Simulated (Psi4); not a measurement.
# C5H6 (2-methyl-1-buten-3-yne) at TPSSh/def2-SVP

Aim: the energy change on altering one bond length of C5H6 (2-methyl-1-buten-3-yne) at TPSSh/def2-SVP, from 2 runs. 

The calculation is run with Psi4 1.11.

1 further run of the same task is left out (set aside as unsound or not needed).

**The experiment to reproduce.**

From NIST CCCBDB, for the gas: dipole moment 0.51 D.

The results are compared with them further down.

**1. The molecule**

C5H6: 11 atoms, total charge 0, spin state singlet. SMILES: `C#CC(=C)C`. Geometry: relaxed at PBE0-D4/def2-TZVP.

Bond lengths: C1–C2 1.203 Å, C2–C3 1.426 Å, C3–C4 1.335 Å, C3–C5 1.500 Å, C1–H6 1.064 Å, C4–H7 1.084 Å, C4–H8 1.082 Å, C5–H9 1.093 Å, C5–H10 1.093 Å, C5–H11 1.090 Å. Some angles: C1–C2–C3 177.6°, C2–C3–C4 120.8°, C2–C3–C5 116.1°, C4–C3–C5 123.1°, C2–C1–H6 179.2°, C3–C4–H7 120.7°, C3–C4–H8 121.4°, C3–C5–H9 110.6°, C3–C5–H10 110.6°, C3–C5–H11 110.8°.

**2. Energy and forces at TPSSh/def2-SVP**

The input, job.json:

```json
{
  "schema_name": "qcschema_input",
  "schema_version": 1,
  "molecule": {
    "schema_name": "qcschema_molecule",
    "schema_version": 2,
    "symbols": ["C", "C", "C", "C", "C", "H", "H", "H", "H", "H", "H"],
    "geometry": [-2.54187061, 3.33650045, 1.93432366, -1.48664754, 1.57981104, 0.95034327, -0.13795001, -0.44956585, -0.19936611, -1.35757925, -2.47459636, -1.07884464, 2.67679706, -0.15155604, -0.34563091, -3.50147354, 4.87681621, 2.80076309, -0.3305131, -4.01623493, -1.95246503, -3.39262531, -2.63390027, -0.9459969, 3.48200936, 0.07596699, 1.54296138, 3.17228325, 1.54012679, -1.42182994, 3.54153573, -1.79108242, -1.24551849],
    "molecular_charge": 0,
    "molecular_multiplicity": 1,
    "fix_symmetry": "c1",
    "fix_com": true,
    "fix_orientation": true
  },
  "driver": "gradient",
  "model": {
    "method": "tpssh",
    "basis": "def2-SVP"
  },
  "keywords": {
    "puream": true,
    "e_convergence": 1e-09,
    "d_convergence": 1e-08,
    "scf_type": "pk",
    "dft_radial_points": 99,
    "dft_spherical_points": 590
  }
}
```

Run with:

```
$ psi4 --qcschema job.json -n 1 --memory 1600MB
```

stdout:

```text
[...]
  Running in c1 symmetry.
[...]
  Nuclear repulsion =  143.477209800662166
[...]
  Multiplicity = 1
[...]
  Nalpha       = 18
  Nbeta        = 18
[...]
    Number of basis functions: 100
[...]
   @RKS iter   1:  -193.55081804578282   -3.29008e-01   7.91414e-03 ADIIS/DIIS
[...]
   @RKS iter  12:  -193.92862243795139   -1.19371e-12   3.10084e-09 DIIS
[...]
    Orbital Energies [Eh]
    ---------------------
    Doubly Occupied:
       1A    -10.151715     2A    -10.130735     3A    -10.128385
       4A    -10.123688     5A    -10.120988     6A     -0.796203
       7A     -0.707991     8A     -0.670606     9A     -0.582454
      10A     -0.499067    11A     -0.463413    12A     -0.426670
      13A     -0.408817    14A     -0.372294    15A     -0.355335
      16A     -0.306969    17A     -0.264096    18A     -0.230765
[...]
  @RKS Final Energy:  -193.92862243795139
   => Energetics <=
    Nuclear Repulsion Energy =            143.4772098006621661
    One-Electron Energy =                -543.1342589222326751
    Two-Electron Energy =                 232.2265953740903797
    DFT Exchange-Correlation Energy =     -26.4981686904712994
    Empirical Dispersion Energy =           0.0000000000000000
    VV10 Nonlocal Energy =                  0.0000000000000000
    Total Energy =                       -193.9286224379513897
[...]
 Multipole Moments:
 ------------------------------------------------------------------------------------
     Multipole            Electronic (a.u.)      Nuclear  (a.u.)        Total (a.u.)
 ------------------------------------------------------------------------------------
 L = 1.  Multiply by 2.5417464519 to convert [e a0] to [Debye]
 Dipole X            :         14.2889687          -14.1122857            0.1766830
 Dipole Y            :         -9.1510942            9.0952518           -0.0558424
 Dipole Z            :         -6.3892967            6.3428657           -0.0464310
 Magnitude           :                                                    0.1910264
[...]
  -Total Gradient:
     Atom            X                  Y                   Z
    ------   -----------------  -----------------  -----------------
       1        0.010829120788    -0.018030144324    -0.010096626904
       2       -0.009889781825     0.016789026872     0.009382787111
       3       -0.003943352336    -0.007503295673    -0.003319849985
       4        0.004532971691     0.008307742239     0.003659193620
       5       -0.001191274587     0.000500534027     0.000243663866
       6        0.003407645886    -0.005473130631    -0.003075690788
       7       -0.002894298544     0.005301221760     0.002934446852
       8        0.006582430398     0.000999006110    -0.000195921054
       9       -0.002618473113    -0.000590411445    -0.005421760120
      10       -0.001768300334    -0.004951399165     0.003256037021
      11       -0.003045986823     0.004649131335     0.002632817680
[...]
```

Wall time 95 s (1 thread of Intel Xeon Platinum 8259CL at 2.50GHz (Skylake/Cascade Lake), shared host); peak memory 0.8 GiB.

**3. The distorted shape, same level**

The input, c5h6.xyz:

```xyz
11
C5H6
C     -1.701933     2.302525     1.327786
C     -1.143533     1.372925     0.807086
C     -0.073000    -0.237900    -0.105500
C     -0.718400    -1.309500    -0.570900
C      1.416500    -0.080200    -0.182900
H     -2.209733     3.117625     1.786286
H     -0.174900    -2.125300    -1.033200
H     -1.795300    -1.393800    -0.500600
H      1.842600     0.040200     0.816500
H      1.678700     0.815000    -0.752400
H      1.874100    -0.947800    -0.659100
```

The input, calc.py:

```python
import psi4

psi4.set_memory(1600000000)
psi4.set_num_threads(1)
psi4.core.set_output_file('output.dat', False)

with open('c5h6.xyz') as f:
    atoms = ''.join(f.readlines()[2:])
m = psi4.geometry('0 1\n' + atoms + 'symmetry c1\nno_reorient\nno_com')

options = {'basis': 'def2-SVP', 'puream': True, 'e_convergence': 1e-09, 'd_convergence': 1e-08, 'scf_type': 'pk', 'dft_radial_points': 99, 'dft_spherical_points': 590}
psi4.set_options(options)

result, w = psi4.gradient("tpssh", molecule=m, return_wfn=True)
print('gradient / Eh bohr^-1')
print(result.np.round(6))
print(f'energy = {w.energy():.10f} Eh')
```

Run with:

```
$ python calc.py
```

output.dat, shortened:

```text
[...]
  Running in c1 symmetry.
[...]
  Nuclear repulsion =  130.721473144897374
[...]
  Multiplicity = 1
[...]
  Nalpha       = 18
  Nbeta        = 18
[...]
    Number of basis functions: 100
[...]
   @RKS iter   1:  -193.41661734045871   -6.55031e-01   8.39200e-03 DIIS/ADIIS
[...]
   @RKS iter  12:  -193.81782532732294   -5.82645e-12   2.41046e-09 DIIS
[...]
    Orbital Energies [Eh]
    ---------------------
    Doubly Occupied:
       1A    -10.209548     2A    -10.150275     3A    -10.145932
       4A    -10.133219     5A    -10.108414     6A     -0.782558
       7A     -0.694940     8A     -0.683463     9A     -0.530037
      10A     -0.498159    11A     -0.456888    12A     -0.429967
      13A     -0.417211    14A     -0.376139    15A     -0.328182
      16A     -0.275979    17A     -0.255312    18A     -0.250507
[...]
  @RKS Final Energy:  -193.81782532732294
   => Energetics <=
    Nuclear Repulsion Energy =            130.7214731448973737
    One-Electron Energy =                -517.5459588341711878
    Two-Electron Energy =                 219.3273597463072804
    DFT Exchange-Correlation Energy =     -26.3206993843563808
    Empirical Dispersion Energy =           0.0000000000000000
    VV10 Nonlocal Energy =                  0.0000000000000000
    Total Energy =                       -193.8178253273229359
[...]
 Multipole Moments:
[...]
  -Total Gradient:
     Atom            X                  Y                   Z
    ------   -----------------  -----------------  -----------------
       1        0.010134014632    -0.016306436979    -0.009170931350
       2       -0.059716475439     0.091839484704     0.051903926776
       3        0.019672722372    -0.030235901367    -0.017099000783
       4        0.017569240673    -0.024588445419    -0.014055963754
       5        0.012199509825    -0.021672435516    -0.012150798718
       6        0.003781669140    -0.006169027538    -0.003461339167
       7       -0.006254322620     0.003322545575     0.002299511966
       8        0.006797534410     0.002346878114     0.000453010655
       9       -0.003378498126    -0.000503569920    -0.005122043168
      10       -0.002549186748    -0.004728904007     0.003268071005
      11        0.001744078747     0.006696094802     0.003135684189
[...]
```

Standard output:

```text
gradient / Eh bohr^-1
[[ 0.010134 -0.016306 -0.009171]
 [-0.059716  0.091839  0.051904]
 [ 0.019673 -0.030236 -0.017099]
 [ 0.017569 -0.024588 -0.014056]
 [ 0.0122   -0.021672 -0.012151]
 [ 0.003782 -0.006169 -0.003461]
 [-0.006254  0.003323  0.0023  ]
 [ 0.006798  0.002347  0.000453]
 [-0.003378 -0.000504 -0.005122]
 [-0.002549 -0.004729  0.003268]
 [ 0.001744  0.006696  0.003136]]
energy = -193.8178253273 Eh
```

Run time: 93 s. Hardware: 1 thread of Intel Xeon Platinum 8259CL at 2.50GHz (Skylake/Cascade Lake), shared host; peak memory 0.82 GiB.

**4. Summary of results**

Level: TPSSh/def2-SVP.

| quantity | value |
| --- | --- |
| first shape: total energy | -193.92862 Eh |
| first shape: dipole moment | 0.49 D |
| first shape: HOMO energy | -6.28 eV |
| first shape: LUMO energy | -0.97 eV |
| first shape: HOMO–LUMO gap | 5.31 eV |
| first shape: largest force on an atom | 1.200 eV/Å |
| distorted shape: total energy | -193.81783 Eh |
| distorted shape: dipole moment | 2.14 D |
| distorted shape: HOMO energy | -6.82 eV |
| distorted shape: LUMO energy | -1.83 eV |
| distorted shape: HOMO–LUMO gap | 4.99 eV |
| distorted shape: largest force on an atom | 6.233 eV/Å |
| energy change with the C2–C3 bond stretched from 1.426 to 2.139 Å | 3.015 eV |

In words: With the C2–C3 bond stretched from 1.426 to 2.139 Å the energy rises by 3.01 eV (291 kJ/mol). The first shape isn't relaxed at this level, so the change isn't measured from a minimum. The largest force (first shape) is 1.20 eV/Å: the shape isn't a stationary point for this species at this level. Experiment gives 0.51 D for the dipole moment (NIST CCCBDB), so the computed value is 0.02 D (5 %) too low.
